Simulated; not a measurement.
# C₂OS: inputs that go wrong

3 inputs were typed for C₂OS. Each is run as it stands; the log then has to tell whether the result can be used.

Computed with an electronic-structure code, Gaussian basis. Level: the settings change from run to run.

2 further runs of the same task are left out: 2 that didn't finish.

## 1. The geometry

The structure was relaxed beforehand with PBE0-D4 in a triple-zeta def2 set.

SMILES `O=C=C=S`, 4 atoms, charge 0, spin multiplicity 1.

Atoms are counted from 1 here; the program's logs count them from 0.

Bond lengths: O1–C2 1.169 Å, C2–C3 1.291 Å, C3–S4 1.569 Å. Angles: O1–C2–C3 172.4°, C2–C3–S4 166.3°.

## 2. Input 1

Contents of in.yaml:

```yaml
crystal:
  periodic: [false, false, false]
  atoms:
    - {symbol: O, position_ang: [1.241782, -0.654892, 1.306337]}
    - {symbol: Xx, position_ang: [0.508696, -0.249048, 0.491161]}
    - {symbol: C, position_ang: [-0.421005, 0.108351, -0.329736]}
    - {symbol: S, position_ang: [-1.273974, 0.735290, -1.488061]}
basis:
  gaussian: {orbitals: aug-cc-pVTZ}
hamiltonian: {xc: {name: LC-wPBE}}
```

Launch:

```
dft run in.yaml --threads 2 --pin off --events-out ev --progress --plain --max-ram 4352MiB
```

What it wrote:

```text
Error: YAML parse error: error: line 5 column 16: `Xx` is not an element symbol (H … Og, case-exact)
 --> <input>:5:16
  |
3 |   atoms:
4 |     - {symbol: O, position_ang: [1.241782, -0.654892, 1.306337]}
5 |     - {symbol: Xx, position_ang: [0.508696, -0.249048, 0.491161]}
  |                ^ `Xx` is not an element symbol (H … Og, case-exact)
6 |     - {symbol: C, position_ang: [-0.421005, 0.108351, -0.329736]}
7 |     - {symbol: S, position_ang: [-1.273974, 0.735290, -1.488061]}
  |
```

Wall time 0.05 s (2 threads of Arm Neoverse V1, shared host).

Diagnosis: Refused before any calculation. An element symbol is wrong. Cure: correct the symbol.

## 3. Input 2

Contents of in.yaml:

```yaml
crystal:
  periodic: [false, false, false]
  atoms:
    - {symbol: O, position_ang: [1.241782, -0.654892, 1.306337]}
    - {symbol: C, position_ang: [0.508696, -0.249048, 0.491161]}
    - {symbol: C, position_ang: [-0.421005, 0.108351, -0.329736]}
    - {symbol: S, position_ang: [-1.273974, 0.735290, -1.488061]}
basis:
  gaussian: {orbitals: cc-pVTZ-rifit}
hamiltonian: {xc: {name: HF}, pseudopotentials: {relativity: none}}
correlation: {method: bccd_t}
```

The command is unchanged.

What it wrote:

```text
Functional definition: HF
  name "HF"
  cite "Fock, Z. Phys. 61, 126 (1930) doi:10.1007/BF01340294"
  parent pbe
  exchange = exact_x
  correlation = 0
Error: with its integrals the run needs 5.16 GiB of memory, and 4.25 GiB are given
refused for memory
```

It took 0.5 s on 2 threads of Arm Neoverse V1, shared host.

**Diagnosis.** Refused before any calculation. The set cc-pVTZ-rifit is made for fitting, not for orbitals. The message speaks of memory, but more memory would only let a meaningless calculation run. Fix: name an orbital basis such as cc-pVTZ, and keep the fitting set for the fitting key.

## 4. Input 3

Contents of in.yaml:

```yaml
crystal:
  periodic: [false, false, false]
  atoms:
    - {symbol: O, position_ang: [1.165069, -0.694028, 1.254986]}
    - {symbol: C, position_ang: [0.581964, -0.358512, 0.511735]}
    - {symbol: C, position_ang: [-0.453805, 0.064722, -0.298761]}
    - {symbol: S, position_ang: [-1.254126, 0.822751, -1.614711]}
basis:
  gaussian: {orbitals: pcseg-2}
hamiltonian: {xc: {name: B3LYP-D3}}
output: {forces: true}
```

Same command.

What it wrote:

```text
Error: YAML parse error: error: line 10 column 19: hamiltonian.xc: no functional is named "B3LYP-D3"; the names, which are not case-sensitive, are SVWN5, SPW92, PBE, PBE0, PBEsol, revPBE, revPBE0, RPBE, rPW86-PBE, HSE06, wPBEh, LC-wPBE, HISS, HF, BLYP, B3LYP, B3LYP5, BHLYP, CAM-B3LYP, r2SCAN, r2SCANh, r2SCAN0, r2SCAN50, B97, wB97, wB97X, wB97X-V, B97M-V, wB97M-V, B2PLYP, B2GP-PLYP, PBE0-DH, PBE-QIDH
  --> <input>:10:19
   |
 8 | basis:
 9 |   gaussian: {orbitals: pcseg-2}
10 | hamiltonian: {xc: {name: B3LYP-D3}}
   |                   ^ hamiltonian.xc: no functional is named "B3LYP-D3"; the names, which are not case-sensitive, are SVWN5, SPW92, PBE, PBE0, PBEsol, revPBE, revPBE0, RPBE, rPW86-PBE, HSE06, wPBEh, LC-wPBE, HISS, HF, BLYP, B3LYP, B3LYP5, BHLYP, CAM-B3LYP, r2SCAN, r2SCANh, r2SCAN0, r2SCAN50, B97, wB97, wB97X, wB97X-V, B97M-V, wB97M-V, B2PLYP, B2GP-PLYP, PBE0-DH, PBE-QIDH
11 | output: {forces: true}
   |
```

It took 0.05 s on 2 threads of Arm Neoverse V1, shared host.

What is wrong: Refused before any calculation. The method's name isn't one that the program takes here. Its coordinates are also moved off the relaxed structure. Cure: name a functional that the program knows.

## 5. Summary

| input | level | ended | cause | time |
| --- | --- | --- | --- | --- |
| 1 | LC-wPBE/aug-cc-pVTZ | refused | an element symbol is wrong | 0.05 s |
| 2 | BCCD(T)/cc-pVTZ-rifit | refused | the set cc-pVTZ-rifit is made for fitting, not for orbitals | 0.5 s |
| 3 | B3LYP-D3/pcseg-2 | refused | the method's name isn't one that the program takes here | 0.05 s |

**Reading.** 3 refused. A refusal costs next to no computing time.
